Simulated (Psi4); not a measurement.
**SF2 (sulfur difluoride) at M06-2X/def2-TZVP**

Aim: the vertical singlet–triplet gap of SF2 (sulfur difluoride) at M06-2X/def2-TZVP, from 2 runs. 

The calculation is run with Psi4 1.11.

**Experimental background.**

From NIST CCCBDB, for the gas: dipole moment 1.05 D.

The results are compared with them further down.

### Step 1. The system as given

SF2 has 3 atoms, charge 0, and is taken as a singlet. As SMILES, `FSF`. Geometry: relaxed at PBE0-D4/def2-TZVP.

Bond lengths: F1–S2 1.590 Å, S2–F3 1.590 Å. Angles: F1–S2–F3 98.6°.

### Step 2. A single-point energy at M06-2X/def2-TZVP

job.json reads:

```json
{
 "schema_name": "qcschema_input",
 "schema_version": 1,
 "molecule": {
  "schema_name": "qcschema_molecule",
  "schema_version": 2,
  "symbols": ["F", "S", "F"],
  "geometry": [0.83174406, 2.10978473, 0.69050593, -1.13759623, 0.23910705, -0.59573616, 0.30583328, -2.34887288, -0.09476977],
  "molecular_charge": 0,
  "molecular_multiplicity": 1,
  "fix_symmetry": "c1",
  "fix_com": true,
  "fix_orientation": true
 },
 "driver": "energy",
 "model": {
  "method": "m06-2x",
  "basis": "def2-TZVP"
 },
 "keywords": {
  "reference": "rks",
  "puream": true,
  "e_convergence": 1e-09,
  "d_convergence": 1e-08,
  "scf_type": "pk",
  "dft_radial_points": 99,
  "dft_spherical_points": 590,
  "scf_properties": ["MULLIKEN_CHARGES", "LOWDIN_CHARGES", "WIBERG_LOWDIN_INDICES"]
 }
}
```

Started as:

```sh
$ psi4 --qcschema job.json -n 1 --memory 2200MB
```

stdout:

```text
[...]
  Running in c1 symmetry.
[...]
  Nuclear repulsion =  113.601141045020313
[...]
  Multiplicity = 1
[...]
  Nalpha       = 17
  Nbeta        = 17
[...]
    Number of basis functions: 99
[...]
   @RKS iter   1:  -597.80213657664501   -2.37274e-01   4.00587e-03 ADIIS/DIIS
[...]
   @RKS iter  11:  -597.84162140488331   -1.13687e-13   3.49692e-09 DIIS
[...]
    Orbital Energies [Eh]
    ---------------------
    Doubly Occupied:
       1A    -90.043179     2A    -25.294024     3A    -25.294016
       4A     -8.389321     5A     -6.310327     6A     -6.307627
       7A     -6.299758     8A     -1.417423     9A     -1.376167
      10A     -0.839990    11A     -0.659251    12A     -0.625803
      13A     -0.616140    14A     -0.571045    15A     -0.546892
      16A     -0.506855    17A     -0.316311
[...]
  @RKS Final Energy:  -597.84162140488331
   => Energetics <=
    Nuclear Repulsion Energy =            113.6011410450203130
    One-Electron Energy =               -1053.9323911219289585
    Two-Electron Energy =                 364.6623997294327637
    DFT Exchange-Correlation Energy =     -22.1727710574074699
    Empirical Dispersion Energy =           0.0000000000000000
    VV10 Nonlocal Energy =                  0.0000000000000000
    Total Energy =                       -597.8416214048833126
[...]
 Multipole Moments:
 ------------------------------------------------------------------------------------
     Multipole            Electronic (a.u.)      Nuclear  (a.u.)        Total (a.u.)
 ------------------------------------------------------------------------------------
 L = 1.  Multiply by 2.5417464519 to convert [e a0] to [Debye]
 Dipole X            :          7.5463507           -7.9633436           -0.4169929
 Dipole Y            :         -1.5862834            1.6739194            0.0876361
 Dipole Z            :          3.9517802           -4.1701531           -0.2183729
 Magnitude           :                                                    0.4788005
[...]
  Mulliken Charges: (a.u.)
   Center  Symbol    Alpha    Beta     Spin     Total
       1     F     4.60638  4.60638  0.00000 -0.21277
       2     S     7.78723  7.78723  0.00000  0.42553
       3     F     4.60638  4.60638  0.00000 -0.21276
   Total alpha = 17.00000, Total beta = 17.00000, Total charge = -0.00000
  Lowdin Charges: (a.u.)
   Center  Symbol    Alpha    Beta     Spin     Total
       1     F     4.57668  4.57668  0.00000 -0.15337
       2     S     7.84663  7.84663  0.00000  0.30673
       3     F     4.57668  4.57668  0.00000 -0.15336
[...]
```

The result, in JSON:

```text
{
 "driver": "energy",
 "model": {
  "method": "m06-2x",
  "basis": "def2-TZVP"
 },
 "success": true,
 "return_result": -597.8416214048833,
 "properties": {
  "calcinfo_nbasis": 99,
  "calcinfo_nmo": 99,
  "calcinfo_nalpha": 17,
  "calcinfo_nbeta": 17,
  "calcinfo_natom": 3,
  "nuclear_repulsion_energy": 113.60114104502031,
  "return_energy": -597.8416214048833,
  "scf_one_electron_energy": -1053.932391121929,
  "scf_two_electron_energy": 364.66239972943276,
  "scf_xc_energy": -22.17277105740747,
  "scf_dipole_moment": [-0.4169929262251326, 0.08763605288342236, -0.21837290361960404],
  "scf_total_energy": -597.8416214048833,
  "scf_iterations": 11
 }
}
```

Run time: 34 s. Hardware: 1 thread of Intel Xeon at 2.50GHz (Skylake/Cascade Lake), shared host; peak memory 0.88 GiB.

### Step 3. The triplet: energy and gradient at UM06-2X/def2-TZVP

input.dat reads:

```
memory 2.2 GB

molecule system {
  0 3
  F      0.83174406     2.10978473     0.69050593
  S     -1.13759623     0.23910705    -0.59573616
  F      0.30583328    -2.34887288    -0.09476977
  units bohr
  symmetry c1
}

set basis def2-TZVP
set reference uks
set puream true
set e_convergence 1e-09
set d_convergence 1e-08
set scf_type pk
set dft_radial_points 99
set dft_spherical_points 590
set maxiter 100

energy_value, wavefunction = gradient('m06-2x', return_wfn=True)
```

Started as:

```sh
$ psi4 -i input.dat -o output.dat -n 1
```

output.dat:

```text
[...]
  Running in c1 symmetry.
[...]
  Nuclear repulsion =  113.601141045020285
[...]
  Multiplicity = 3
[...]
  Nalpha       = 18
  Nbeta        = 16
[...]
    Number of basis functions: 99
[...]
   @UKS iter   1:  -597.68686011994282   -1.21998e-01   4.23790e-03 ADIIS/DIIS
[...]
   @UKS iter  12:  -597.73639576864355   -4.88853e-12   4.24836e-09 DIIS
[...]
   @S^2 Observed:                2.005153539E+00
[...]
    Orbital Energies [Eh]
    ---------------------
    Alpha Occupied:
       1A    -90.075146     2A    -25.293793     3A    -25.293779
       4A     -8.410741     5A     -6.337693     6A     -6.334361
       7A     -6.328082     8A     -1.431000     9A     -1.387625
      10A     -0.873931    11A     -0.684206    12A     -0.637837
      13A     -0.634222    14A     -0.584117    15A     -0.549221
      16A     -0.544721    17A     -0.370748    18A     -0.212177
    Alpha Virtual:
      19A     -0.002696    20A      0.275515    21A      0.287398
      22A      0.297631    23A      0.347404    24A      0.359555
      25A      0.366291    26A      0.408419    27A      0.434650
[...]
  @UKS Final Energy:  -597.73639576864355
   => Energetics <=
    Nuclear Repulsion Energy =            113.6011410450202845
    One-Electron Energy =               -1053.5746910671764454
    Two-Electron Energy =                 364.4033691639522203
    DFT Exchange-Correlation Energy =     -22.1662149104394750
    Empirical Dispersion Energy =           0.0000000000000000
    VV10 Nonlocal Energy =                  0.0000000000000000
    Total Energy =                       -597.7363957686434333
[...]
 Multipole Moments:
 ------------------------------------------------------------------------------------
     Multipole            Electronic (a.u.)      Nuclear  (a.u.)        Total (a.u.)
 ------------------------------------------------------------------------------------
 L = 1.  Multiply by 2.5417464519 to convert [e a0] to [Debye]
 Dipole X            :          0.5966221           -0.8932284           -0.2966064
 Dipole Y            :         -0.1116491            0.1671378            0.0554887
 Dipole Z            :         -0.0000000            0.0000000           -0.0000000
 Magnitude           :                                                    0.3017521
[...]
  -Total Gradient:
     Atom            X                  Y                   Z
    ------   -----------------  -----------------  -----------------
       1       -0.052239924682     0.015175526611     0.000000000000
       2        0.106287305422    -0.019887173489    -0.000000000000
       3       -0.054192058131     0.004738703253     0.000000000000
[...]
```

It took 70 s on 1 thread of Intel Xeon at 2.50GHz (Skylake/Cascade Lake), shared host; peak memory 0.88 GiB.

### Step 4. Summary of results

At M06-2X/def2-TZVP:

| quantity | value |
| --- | --- |
| singlet: total energy | -597.84162 Eh |
| singlet: dipole moment | 1.22 D |
| singlet: HOMO energy | -8.61 eV |
| singlet: LUMO energy | -0.59 eV |
| singlet: HOMO–LUMO gap | 8.01 eV |
| triplet: total energy | -597.73640 Eh |
| triplet: dipole moment | 0.77 D |
| triplet: HOMO energy (highest over α and β) | -5.77 eV |
| triplet: LUMO energy (lowest over α and β) | -3.43 eV |
| triplet: ⟨S²⟩ | 2.005 |
| triplet: largest force on an atom | 5.560 eV/Å |
| vertical energy of the triplet above the singlet | 2.863 eV |

In words: At this shape the triplet lies 2.86 eV (66 kcal/mol) above the singlet. At M06-2X/def2-TZVP: Experiment gives 1.05 D for the dipole moment (NIST CCCBDB), so the computed value is 0.17 D (16 %) too high.
